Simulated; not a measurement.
In r²SCAN (plane waves, PAW), SnO2 in the rutile structure (P4_2/mnm) relaxes to a = 4.760 Å, c = 3.201 Å. Sn has 6 nearest neighbours from 2.06 Å (octahedral); O has 3 nearest neighbours from 2.06 Å (trigonal planar). Against the elements it lies at -1.84 eV/atom, with no fitted shifts.

The Kohn–Sham gap is 1.77 eV (direct). The valence maximum lies at Γ and the conduction minimum at Γ. HSE06 on the same cell gives 2.84 eV. Gap from r²SCAN with spin–orbit coupling: 1.77 eV. The electron mass is 0.19, 0.23, 0.23 mₑ (principal values). The hole mass is 1.3, 1.3, 1.7 mₑ (principal values).

An equation-of-state fit gives a bulk modulus of 201 GPa. Bader charges are Sn +2.62, O -1.31 e.

Measured, for comparison: a (Å) 4.737 [room temperature; as given in Zenji Hiroi, Progress in Solid State Chemistry (2015), arXiv:1503.02262] against 4.760; c (Å) 3.186 [room temperature; as given in Zenji Hiroi, Progress in Solid State Chemistry (2015), arXiv:1503.02262] against 3.201. The calculation is for a static lattice.

The cell was relaxed with r²SCAN under the symmetry of its start. The references are the lowest solids computed at this level, not always the standard phases (solids in place of the gases). Scalar-relativistic: spin–orbit coupling is off unless named, which matters more the heavier the elements.

Potentials: the later of the program's two PAW sets.
